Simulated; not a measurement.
**LiB+ (doublet): correlated methods under varied settings at distance B1–Li2 = 2.446 Å**

What do other methods and options give for LiB+ (doublet) at this geometry, and how long do they take?

Computed with an electronic-structure code, Gaussian basis. Level: the settings change from run to run.

37 further runs of the same task are left out: 13 for a known fault of the program, 22 that didn't finish, 2 set aside as unsound or not needed. Runs told in other sessions of the task aren't counted.

## (1) The geometry

The geometry derives from a PBE0/def2-TZVP stationary point (not a proven minimum). One bond is set to the value named and the two fragments are kept rigid.

2 atoms, charge 1, spin multiplicity 2.

Atoms are counted from 1 here; the program's logs count them from 0.

Bond lengths: B1–Li2 2.446 Å.

## (2) CCSD on ROHF/cc-pVTZ-DK

File in.yaml:

```yaml
crystal:
  periodic: [false, false, false]
  atoms:
    - {symbol: B, position_ang: [0.000000, 0.000000, 0.000000]}
    - {symbol: Li, position_ang: [0.000000, 0.000000, 2.445800]}
basis:
  gaussian: {orbitals: cc-pVTZ-DK}
total_charge: 1
magnetization: {spin_polarized: false, initial_magnetization: 1}
correlation: {method: ccsd, electrons: all}
output: {forces: true}
```

On the command line:

```bash
dft run in.yaml --threads 1 --pin off --events-out ev --progress --plain --max-ram 2393MiB
```

The log of the run, shortened:

```text
Functional definition: HF
  name "HF"
  cite "Fock, Z. Phys. 61, 126 (1930) doi:10.1007/BF01340294"
  parent pbe
[...]
361 factors; integrals over basis functions are off by at most 1.3e-3 eV
[...]
mean field -865.43056341 eV, -31.8039865956 hartree, gradient 6.2e-6 eV, S^2 0.750000; 7 other end points of the search recorded, 0 dependent functions left out
[...]
determinant -865.43056341 eV, -31.8039865956 hartree, with singles and doubles -867.86875538 eV, -31.8935884975 hartree
determinant -864.66452468 eV, -31.7758351914 hartree, with singles and doubles -867.19351023 eV, -31.8687736961 hartree
reference -865.43056341 eV, -31.8039865956 hartree; 4, 3 occupied and 56, 57 virtual orbitals, 361 factors
second order -1.73065854 eV of doubles, -0.06106276 eV of singles
cycle   1  -2.36790883 eV  change   -2.7e-1 eV  update   2.1e-2
[...]
cycle  12  -2.38183334 eV  change   -4.3e-8 eV  update   3.0e-7
[...]
Total energy: -867.81239675 eV, -31.8915173563 hartree
Relativity: scalar
Atom 0 at     0.000000     0.000000     0.000000 Å, force    -0.000000    -0.000000    -0.026819 eV/Å
Atom 1 at     0.000000     0.000000     2.445800 Å, force     0.000000     0.000000     0.026819 eV/Å
Dipole moment:    -0.000000     0.000000     1.098793 e Å
```

Run time: 7 s. Hardware: 1 thread of Arm Neoverse N1, shared host.

From the report: correlation -2.3818 eV; T1 0.021; largest double amplitude 0.09.

## (3) NEVPT4(SD)(1,3)/def2-SVP

File in.yaml:

```yaml
crystal:
  periodic: [false, false, false]
  atoms:
    - {symbol: B, position_ang: [0.000000, 0.000000, 0.000000]}
    - {symbol: Li, position_ang: [0.000000, 0.000000, 2.445800]}
basis:
  gaussian: {orbitals: def2-SVP}
total_charge: 1
magnetization: {spin_polarized: false, initial_magnetization: 1}
correlation: {method: fic_nevpt4_sd, electrons: all, active_space: {window: {electrons: 1, orbitals: 3}}}
```

Same command.

The log of the run, shortened:

```text
Functional definition: HF
  name "HF"
  cite "Fock, Z. Phys. 61, 126 (1930) doi:10.1007/BF01340294"
  parent pbe
[...]
273 factors; integrals over basis functions are off by at most 5.8e-4 eV
[...]
mean field -864.23074817 eV, -31.7598941987 hartree, gradient 7.1e-6 eV, S^2 0.750000; 7 other end points of the search recorded, 0 dependent functions left out
reference -864.23074817 eV, -31.7598941987 hartree; 4, 3 occupied and 19, 20 virtual orbitals, 273 factors
state -864.23074817 eV, -31.7598941987 hartree
state -864.23074817 eV, -31.7598941987 hartree; corrected -865.76866902 eV, -31.8164117476 hartree
WARN: 2 active orbitals are nearly empty or full. The corrections depend on them more than the energy does, and are more stable in an active space without them
Total energy: -865.76866902 eV, -31.8164117476 hartree
```

Run time: 0.6 s. Hardware: 1 thread of Arm Neoverse N1, shared host.

From the report: 1 determinant; active occupations 1.00, 0.00, 0.00. The report marks this result as in doubt.

## (4) HF (ROHF)/cc-pVDZ

File in.yaml:

```yaml
crystal:
  periodic: [false, false, false]
  atoms:
    - {symbol: B, position_ang: [0.000000, 0.000000, 0.000000]}
    - {symbol: Li, position_ang: [0.000000, 0.000000, 2.445800]}
basis:
  gaussian: {orbitals: cc-pVDZ}
total_charge: 1
magnetization: {spin_polarized: false, initial_magnetization: 1}
hamiltonian: {xc: hf}
output: {orbitals: {seedname: orbitals}}
```

Launched as before.

The log of the run:

```text
Functional definition: HF
  name "HF"
  cite "Fock, Z. Phys. 61, 126 (1930) doi:10.1007/BF01340294"
  parent pbe
  exchange = exact_x
  correlation = 0
263 factors; integrals over basis functions are off by at most 4.8e-4 eV
mean field evaluation 1: about -864.8823 eV, gradient 4.3e0 eV
mean field evaluation 2: about -864.8875 eV, gradient 4.3e0 eV
mean field evaluation 4: about -865.1225 eV, gradient 6.3e-1 eV
mean field evaluation 8: about -865.1381 eV, gradient 1.2e-3 eV
mean field evaluation 16: about -864.8806 eV, gradient 8.8e-1 eV
mean field evaluation 32: about -864.3787 eV, gradient 3.7e-6 eV
mean field -865.13813279 eV, -31.7932399684 hartree, gradient 9.9e-6 eV, S^2 0.750000; 2 other end points of the search recorded, 0 dependent functions left out
reference -865.13813279 eV, -31.7932399684 hartree; 4, 3 occupied and 24, 25 virtual orbitals, 263 factors
Total energy: -865.13813279 eV, -31.7932399684 hartree
```

Wall time 0.18 s (1 thread of Arm Neoverse N1, shared host).

## (5) BCCD(T) on UHF/aug-cc-pVDZ

File in.yaml:

```yaml
crystal:
  periodic: [false, false, false]
  atoms:
    - {symbol: B, position_ang: [0.000000, 0.000000, 0.000000]}
    - {symbol: Li, position_ang: [0.000000, 0.000000, 2.445800]}
basis:
  gaussian: {orbitals: aug-cc-pVDZ}
total_charge: 1
magnetization: {spin_polarized: true, initial_magnetization: 1}
hamiltonian: {pseudopotentials: {relativity: scalar}}
correlation: {method: bccd_t, electrons: valence}
output: {forces: true}
```

The command is unchanged.

The log of the run, shortened:

```text
Functional definition: HF
  name "HF"
  cite "Fock, Z. Phys. 61, 126 (1930) doi:10.1007/BF01340294"
  parent pbe
[...]
428 factors; integrals over basis functions are off by at most 5.0e-4 eV
[...]
mean field -865.43226103 eV, -31.8040489820 hartree, gradient 8.6e-7 eV, S^2 0.759778; 7 other end points of the search recorded, 0 dependent functions left out
determinant -865.43226103 eV, -31.8040489820 hartree, with singles and doubles -867.02593855 eV, -31.8626155504 hartree
determinant -864.72748853 eV, -31.7781490702 hartree, with singles and doubles -866.32158113 eV, -31.8367308928 hartree
1 core orbitals not correlated: weight in the atoms' cores, before any rotation towards them, 1.000 or more for the frozen orbitals, at most 0.000 for the correlated occupied ones
reference -865.43226103 eV, -31.8040489820 hartree; 3, 2 occupied and 42, 43 virtual orbitals, 428 factors
second order -0.99547801 eV of doubles, -0.00000000 eV of singles
cycle   1  -1.56903045 eV  change   -4.8e-2 eV  update   1.4e-2
[...]
cycle  12  -1.57241573 eV  change   -2.9e-7 eV  update   2.9e-7
perturbative correction -0.02412255 eV, -0.0008864874 hartree
[...]
Total energy: -867.02879932 eV, -31.8627206817 hartree
Relativity: scalar
Atom 0 at     0.000000     0.000000     0.000000 Å, force     0.000000    -0.000000    -0.059975 eV/Å
Atom 1 at     0.000000     0.000000     2.445800 Å, force    -0.000000    -0.000000     0.059975 eV/Å
Dipole moment:     0.000000    -0.000000     1.097487 e Å
```

Run time: 4.8 s. Hardware: 1 thread of Arm Neoverse N1, shared host.

From the report: ⟨S²⟩ of the determinant 0.760 (pure doublet: 0.75); correlation -1.5965 eV; largest double amplitude 0.09.

## (6) BCCD on UHF/cc-pVTZ

File in.yaml:

```yaml
crystal:
  periodic: [false, false, false]
  atoms:
    - {symbol: B, position_ang: [0.000000, 0.000000, 0.000000]}
    - {symbol: Li, position_ang: [0.000000, 0.000000, 2.445800]}
basis:
  gaussian: {orbitals: cc-pVTZ, point_charges: [{charge: 0.50, position_ang: [4.615, -0.240, 0.768]}]}
total_charge: 1
magnetization: {spin_polarized: true, initial_magnetization: 1}
correlation: {method: bccd, electrons: valence}
accuracy: high
output: {forces: true}
```

The command is unchanged.

The log of the run, shortened:

```text
Functional definition: HF
  name "HF"
  cite "Fock, Z. Phys. 61, 126 (1930) doi:10.1007/BF01340294"
  parent pbe
[...]
815 factors; integrals over basis functions are off by at most 3.1e-9 eV
[...]
mean field -863.87071332 eV, -31.7466631621 hartree, gradient 1.5e-8 eV, S^2 0.761069; 12 other end points of the search recorded, 0 dependent functions left out
determinant -863.87071332 eV, -31.7466631621 hartree, with singles and doubles -865.99068387 eV, -31.8245706428 hartree
determinant -863.22516761 eV, -31.7229397948 hartree, with singles and doubles -865.33883218 eV, -31.8006155349 hartree
determinant -863.15847053 eV, -31.7204887223 hartree, with singles and doubles -865.27324557 eV, -31.7982052715 hartree
1 core orbitals not correlated: weight in the atoms' cores, before any rotation towards them, 1.000 or more for the frozen orbitals, at most 0.000 for the correlated occupied ones
reference -863.87071332 eV, -31.7466631621 hartree; 3, 2 occupied and 56, 57 virtual orbitals, 815 factors
second order -1.46993083 eV of doubles, -0.00000000 eV of singles
cycle   1  -2.05276573 eV  change   -9.3e-2 eV  update   1.9e-2
[...]
cycle  36  -2.06238069 eV  change  -3.2e-10 eV  update  4.3e-10
[...]
Total energy: -865.93309401 eV, -31.8224542544 hartree
Atom 0 at     0.000000     0.000000     0.000000 Å, force    -0.062673     0.003259    -0.088318 eV/Å
Atom 1 at     0.000000     0.000000     2.445800 Å, force    -0.210942     0.010970     0.154577 eV/Å
Dipole moment:    -0.057068     0.002968     1.089895 e Å
```

Run time: 27 s. Hardware: 1 thread of Arm Neoverse N1, shared host; peak memory 0.5 GiB.

From the report: ⟨S²⟩ of the determinant 0.761 (pure doublet: 0.75); correlation -2.0624 eV; largest double amplitude 0.09.

## (7) All runs side by side

 † marks a result that the program doubts.

```
                                      level  correlated  functions  energy (eV)    time
                    CCSD on ROHF/cc-pVTZ-DK         all         60    -867.8124     7 s
                 NEVPT4(SD)(1,3)/def2-SVP †         all         23    -865.7687   0.6 s
                          HF (ROHF)/cc-pVDZ                     28    -865.1381  0.18 s
BCCD(T) on UHF/aug-cc-pVDZ (relativity set)     valence         46    -867.0288   4.8 s
BCCD on UHF/cc-pVTZ (beside a point charge)     valence         60    -865.9331    27 s
```

## (8) Summary of results

```
quantity                                              value
    runs                                                  5
quickest                          HF (ROHF)/cc-pVDZ, 0.18 s
 slowest  BCCD on UHF/cc-pVTZ (beside a point charge), 27 s
```

In words: Total energies in different bases, with other cores or another treatment of relativity can't be set against each other. BCCD on UHF/cc-pVTZ (beside a point charge) took 150 times as long as HF (ROHF)/cc-pVDZ; the jobs differ in more than the method.
